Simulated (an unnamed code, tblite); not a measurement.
# The cluster Ge₃+: spin states and exact exchange

Aim: set other spin states of the cluster Ge₃+ against its doublet, on many levels of theory.

Program: unnamed code, Gaussian basis. Level of theory: as each input shows. These are calculated values, not measurements.

Levels to be run: quartet, relaxed (GFN1-xTB, GFN2-xTB, PBE0-D4/def2-TZVP, PBE-D4/def2-TZVP, r2SCAN-D4/def2-TZVP, LC-ωPBE/def2-TZVP, LDA/def2-TZVP, r2SCAN0-D4/def2-TZVP, B2PLYP/def2-TZVP, HSE06-D4/def2-TZVP, CCSD(T)/def2-TZVPP, MP2/def2-TZVP, RPA/def2-TZVP); the doublet's energies come from earlier runs.

1 further run of the same task is left out (set aside as unsound or not needed). Runs told in other sessions of the task aren't counted.

## 1. The relaxed structure

The doublet was relaxed beforehand with PBE0-D4/def2-TZVP. At that level it is the lowest of the isomers that a small search found.

3 atoms, charge 1, spin multiplicity 2.

Atoms are counted from 1 here; the program's logs count them from 0.

Bond lengths: Ge1–Ge2 2.401 Å, Ge1–Ge3 2.402 Å, Ge2–Ge3 2.644 Å. Angles: Ge2–Ge1–Ge3 66.8°, Ge1–Ge2–Ge3 56.6°, Ge1–Ge3–Ge2 56.6°.

The ion is computed in the gas phase, without counter-ions or solvent.

## 2. Relaxing the quartet

The input, in.yaml:

```yaml
crystal:
  periodic: [false, false, false]
  atoms:
    - {symbol: Ge, position_ang: [1.317001, -0.031576, 0.226730]}
    - {symbol: Ge, position_ang: [-0.861847, 0.427544, 1.126105]}
    - {symbol: Ge, position_ang: [-0.455154, -0.395968, -1.352824]}
basis:
  gaussian: {orbitals: def2-TZVP}
total_charge: 1
magnetization: {spin_polarized: true, initial_magnetization: 3}
hamiltonian: {xc: pbe0, dispersion: d4}
scf: {lower_state_search: "off"}
output: {orbitals: {seedname: orbitals}}
relax: {f_tol: 0.02, max_steps: 100}
```

The run is started by

```console
$ dft run in.yaml --threads 4 --pin off --events-out ev --progress --plain --max-ram 3916MiB
```

Standard output (excerpt; [...] marks lines left out):

```text
Functional definition: PBE0
  name "PBE0"
  cite "Adamo & Barone, J. Chem. Phys. 110, 6158 (1999) doi:10.1063/1.478522"
  cite "Perdew, Burke & Ernzerhof, Phys. Rev. Lett. 77, 3865 (1996) doi:10.1103/PhysRevLett.77.3865"
  parent pbe
[...]
1002 factors; integrals over basis functions are off by at most 2.0e-4 eV
[...]
mean field -169524.44121952 eV, -6229.9083070242 hartree, gradient 8.0e-6 eV, S^2 3.761636; 0 other end points of the search recorded, 0 dependent functions left out
[...]
reference -169524.44124291 eV, -6229.9083078835 hartree; 49, 46 occupied and 95, 98 virtual orbitals, 1002 factors
relax step   1: F+E_penalty+E_count = -169524.55136388 eV  Δ(F+E_penalty+E_count) = +0.000e0 eV  max|allowed force component| = 1.040e0 eV/Å  Δτ_max = 0.0000 Å  (18 SCF iters, accepted)
[...]
relax step   2: F+E_penalty+E_count = -169524.65451558 eV  Δ(F+E_penalty+E_count) = -1.032e-1 eV  max|allowed force component| = 7.269e-1 eV/Å  Δτ_max = 0.1424 Å  (28 SCF iters, accepted)
[...]
relax step   3: F+E_penalty+E_count = -169524.68760541 eV  Δ(F+E_penalty+E_count) = -3.309e-2 eV  max|allowed force component| = 1.052e-2 eV/Å  Δτ_max = 0.0448 Å  (26 SCF iters, accepted)
Total energy: -169524.68762903 eV, -6229.9173624065 hartree
Atom 0 at     1.404077    -0.033690     0.241637 Å, force     0.000898    -0.000027     0.000138 eV/Å
Atom 1 at    -0.891845     0.401048     1.035693 Å, force    -0.002179     0.003486     0.010380 eV/Å
Atom 2 at    -0.512232    -0.367357    -1.277319 Å, force     0.001281    -0.003459    -0.010518 eV/Å
Dipole moment:     0.000356    -0.000009     0.000060 e Å
Checks for a lower state left out: stability, starts, cluster_reference, orbital_swaps, neighbouring_geometries, increment
```

Run time: 10 s. Hardware: 4 threads of Arm Neoverse V1, shared host.

Relaxation path:

```csv
step,energy from step 1 (eV),largest force component (eV/Å)
1,0.0000,1.0398
2,-0.1032,0.7269
3,-0.1362,0.0105
```

Close pairs (by a distance rule), those that changed most:

```csv
bond,before (Å),after (Å),change (Å)
Ge2–Ge3,2.644,2.467,-0.177
Ge1–Ge2,2.401,2.468,+0.066
Ge1–Ge3,2.402,2.468,+0.066
```

## 3. Quartet, first pass, PBE0-D4/def2-SVP

start.molden holds the orbitals of an earlier run on this state, given as this run's starting guess.

The input, in.yaml:

```yaml
crystal:
  periodic: [false, false, false]
  atoms:
    - {symbol: Ge, position_ang: [1.404077, -0.033690, 0.241637]}
    - {symbol: Ge, position_ang: [-0.891845, 0.401048, 1.035693]}
    - {symbol: Ge, position_ang: [-0.512232, -0.367357, -1.277319]}
basis:
  gaussian: {orbitals: def2-SVP, initial_orbitals: start.molden}
total_charge: 1
magnetization: {spin_polarized: true, initial_magnetization: 3}
hamiltonian: {xc: pbe0, dispersion: d4}
output: {orbitals: {seedname: orbitals}}
```

The command is unchanged.

Standard output (excerpt; [...] marks lines left out):

```text
Functional definition: PBE0
  name "PBE0"
  cite "Adamo & Barone, J. Chem. Phys. 110, 6158 (1999) doi:10.1063/1.478522"
  cite "Perdew, Burke & Ernzerhof, Phys. Rev. Lett. 77, 3865 (1996) doi:10.1103/PhysRevLett.77.3865"
  parent pbe
[...]
945 factors; integrals over basis functions are off by at most 6.6e-4 eV
[...]
mean field -169503.19770152 eV, -6229.1276221370 hartree, gradient 5.2e-6 eV, S^2 3.760418; 3 other end points of the search recorded, 0 dependent functions left out
reference -169503.19772333 eV, -6229.1276229384 hartree; 49, 46 occupied and 47, 50 virtual orbitals, 945 factors
Total energy: -169503.30789998 eV, -6229.1316718557 hartree
```

Run time: 3.9 s. Hardware: 4 threads of Arm Neoverse V1, shared host.

HOMO -11.74 eV, LUMO -9.79 eV (over both spins); ⟨S²⟩ 3.760 (pure: 3.75).

## 4. Quartet, GFN1-xTB

Tight binding, by tblite at 300 K electronic temperature and without a spin-polarisation term:

```python
tblite.interface.Calculator('GFN1-xTB', numbers, positions, charge=1, uhf=3).singlepoint()
```

Energy -121.9440 eV.

## 5. Quartet, GFN2-xTB

Tight binding, by tblite at 300 K electronic temperature and without a spin-polarisation term:

```python
tblite.interface.Calculator('GFN2-xTB', numbers, positions, charge=1, uhf=3).singlepoint()
```

Energy -144.3401 eV.

## 6. Quartet, PBE0-D4/def2-TZVP

Edit in.yaml of step 3 so:

```diff
@@ -7,3 +7,3 @@
 basis:
-  gaussian: {orbitals: def2-SVP, initial_orbitals: start.molden}
+  gaussian: {orbitals: def2-TZVP, initial_orbitals: start.molden}
 total_charge: 1
@@ -11,2 +11,3 @@
 hamiltonian: {xc: pbe0, dispersion: d4}
+scf: {omitted_lower_state_checks: [starts]}
 output: {orbitals: {seedname: orbitals}}
```

Launched as before.

Standard output (excerpt; [...] marks lines left out):

```text
Functional definition: PBE0
  name "PBE0"
  cite "Adamo & Barone, J. Chem. Phys. 110, 6158 (1999) doi:10.1063/1.478522"
  cite "Perdew, Burke & Ernzerhof, Phys. Rev. Lett. 77, 3865 (1996) doi:10.1103/PhysRevLett.77.3865"
  parent pbe
[...]
976 factors; integrals over basis functions are off by at most 8.7e-4 eV
[...]
mean field -169524.57742886 eV, -6229.9133126250 hartree, gradient 9.6e-6 eV, S^2 3.761710; 0 other end points of the search recorded, 0 dependent functions left out
reference -169524.57745248 eV, -6229.9133134929 hartree; 49, 46 occupied and 95, 98 virtual orbitals, 976 factors
Total energy: -169524.68762913 eV, -6229.9173624102 hartree
Checks for a lower state left out: starts
```

It took 5.5 s on 4 threads of Arm Neoverse V1, shared host.

From the report: HOMO -11.71 eV, LUMO -9.70 eV (over both spins); ⟨S²⟩ 3.762 (pure: 3.75).

## 7. Quartet, PBE-D4/def2-TZVP

Edit in.yaml of step 6 so:

```diff
@@ -10,3 +10,3 @@
 magnetization: {spin_polarized: true, initial_magnetization: 3}
-hamiltonian: {xc: pbe0, dispersion: d4}
+hamiltonian: {xc: pbe, dispersion: d4}
 scf: {omitted_lower_state_checks: [starts]}
```

The command is unchanged.

Standard output:

```text
Functional definition: PBE
  name "PBE"
  cite "Perdew, Burke & Ernzerhof, Phys. Rev. Lett. 77, 3865 (1996) doi:10.1103/PhysRevLett.77.3865"
  parent pbe
  parameter kappa = 0.804
  parameter beta = 0.06672455060314922
  exchange = pbe_x(kappa = kappa, mu = beta*pi^2/3)
  correlation = pbe_c(beta = beta)
these checks for a lower state are left out or cut short: starts
1074 factors; their error is unknown
mean field evaluation 1: about -169520.5363 eV, gradient 9.5e0 eV
mean field evaluation 2: about -169520.6614 eV, gradient 1.6e-1 eV
mean field evaluation 4: about -169520.6266 eV, gradient 3.6e-4 eV
mean field evaluation 8: about -169520.6266 eV, gradient 1.5e-5 eV
mean field -169520.62658290 eV, -6229.7681217139 hartree, gradient 1.0e-5 eV, S^2 3.755450; 0 other end points of the search recorded, 0 dependent functions left out
reference -169520.62661431 eV, -6229.7681228680 hartree; 49, 46 occupied and 95, 98 virtual orbitals, 1074 factors
Total energy: -169520.75720496 eV, -6229.7729219862 hartree
Checks for a lower state left out: starts
```

Run time: 2.5 s. Hardware: 4 threads of Arm Neoverse V1, shared host.

From the report: HOMO -10.95 eV, LUMO -10.56 eV (over both spins); ⟨S²⟩ 3.755 (pure: 3.75).

## 8. Quartet, r2SCAN-D4/def2-TZVP

Edit in.yaml of step 7 so:

```diff
@@ -10,3 +10,3 @@
 magnetization: {spin_polarized: true, initial_magnetization: 3}
-hamiltonian: {xc: pbe, dispersion: d4}
+hamiltonian: {xc: r2scan, dispersion: d4}
 scf: {omitted_lower_state_checks: [starts]}
```

The command is unchanged.

Standard output:

```text
Functional definition: r2SCAN
  name "r2SCAN"
  cite "Furness, Kaplan, Ning, Perdew & Sun, J. Phys. Chem. Lett. 11, 8208 (2020) doi:10.1021/acs.jpclett.0c02405"
  cite "Furness, Kaplan, Ning, Perdew & Sun, J. Phys. Chem. Lett. 11, 9248 (2020) doi:10.1021/acs.jpclett.0c03077"
  parent r2scan
  parameter k0 = 0.174
  parameter k1 = 0.065
  parameter a1 = 4.9479
  exchange = r2scan_x(k0 = k0, k1 = k1, a1 = a1)
  correlation = r2scan_c
these checks for a lower state are left out or cut short: starts
1074 factors; their error is unknown
mean field evaluation 1: about -169545.0345 eV, gradient 6.6e0 eV
mean field evaluation 2: about -169545.0983 eV, gradient 9.3e-2 eV
mean field evaluation 4: about -169545.0739 eV, gradient 1.0e-4 eV
mean field evaluation 8: about -169545.0739 eV, gradient 1.7e-5 eV
mean field -169545.07389481 eV, -6230.6665438556 hartree, gradient 1.2e-5 eV, S^2 3.764800; 0 other end points of the search recorded, 0 dependent functions left out
reference -169545.07390591 eV, -6230.6665442637 hartree; 49, 46 occupied and 95, 98 virtual orbitals, 1074 factors
Total energy: -169545.09593815 eV, -6230.6673539334 hartree
Checks for a lower state left out: starts
```

Run time: 6.5 s. Hardware: 4 threads of Arm Neoverse V1, shared host.

Report: HOMO -11.31 eV, LUMO -10.33 eV (over both spins); ⟨S²⟩ 3.765 (pure: 3.75).

## 9. Quartet, LC-ωPBE/def2-TZVP

Edit in.yaml of step 8 so:

```diff
@@ -10,3 +10,3 @@
 magnetization: {spin_polarized: true, initial_magnetization: 3}
-hamiltonian: {xc: r2scan, dispersion: d4}
+hamiltonian: {xc: {name: LC-wPBE}}
 scf: {omitted_lower_state_checks: [starts]}
```

Launched as before.

Standard output (excerpt; [...] marks lines left out):

```text
Functional definition: LC-wPBE
  name "LC-wPBE"
  cite "Vydrov & Scuseria, J. Chem. Phys. 125, 234109 (2006) doi:10.1063/1.2409292"
  cite "Heyd & Scuseria, J. Chem. Phys. 120, 7274 (2004) doi:10.1063/1.1668634"
  cite "Ernzerhof & Perdew, J. Chem. Phys. 109, 3313 (1998) doi:10.1063/1.476928"
  cite "Perdew, Burke & Ernzerhof, Phys. Rev. Lett. 77, 3865 (1996) doi:10.1103/PhysRevLett.77.3865"
  parent pbe
[...]
1074 factors; their error is unknown
257 factors; integrals over basis functions are off by at most 7.7e-5 eV
[...]
mean field -169522.05558647 eV, -6229.8206366264 hartree, gradient 6.5e-6 eV, S^2 3.780024; 0 other end points of the search recorded, 0 dependent functions left out
reference -169522.05558647 eV, -6229.8206366266 hartree; 49, 46 occupied and 95, 98 virtual orbitals, 1074 factors
Total energy: -169522.05558647 eV, -6229.8206366266 hartree
Checks for a lower state left out: starts
```

Run time: 7 s. Hardware: 4 threads of Arm Neoverse V1, shared host.

Report: HOMO -13.85 eV, LUMO -7.54 eV (over both spins); ⟨S²⟩ 3.780 (pure: 3.75).

[end of part 1 of 2]
